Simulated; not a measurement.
With DFT-PBE with PAW potentials, YN in the rock salt structure (Fm-3m) relaxes to a = 4.906 Å. Y has 6 nearest neighbours from 2.45 Å (octahedral); N has 6 nearest neighbours from 2.45 Å (octahedral). Its formation energy from the elements is -1691 meV/atom, with no fitted shifts.

The Kohn–Sham gap is 0.21 eV (indirect). The valence maximum lies at Γ and the conduction minimum at X (3 equivalent valleys).

Measured, for comparison: a (Å) 4.877 [temperature not stated; as given in G. Soto, M.G. Moreno-Armenta, A. Reyes-Serrato, Computational Materials Science (2007), arXiv:cond-mat/0703568] against 4.906; ΔH_f (eV/atom) -1.55 [room temperature; 298 K; as given in Rico Friedrich, Stefano Curtarolo, The Journal of Chemical Physics (2024), arXiv:2310.18187] against -1.69. The calculation is for a static lattice.

The cell was relaxed with PBE under the symmetry of its start. The run is not spin-polarised. The references are the lowest solids computed at this level, not always the standard phases (solids in place of the gases). Scalar-relativistic: spin–orbit coupling is off unless named, which matters more the heavier the elements.

Potentials: the earlier of the program's two PAW sets.
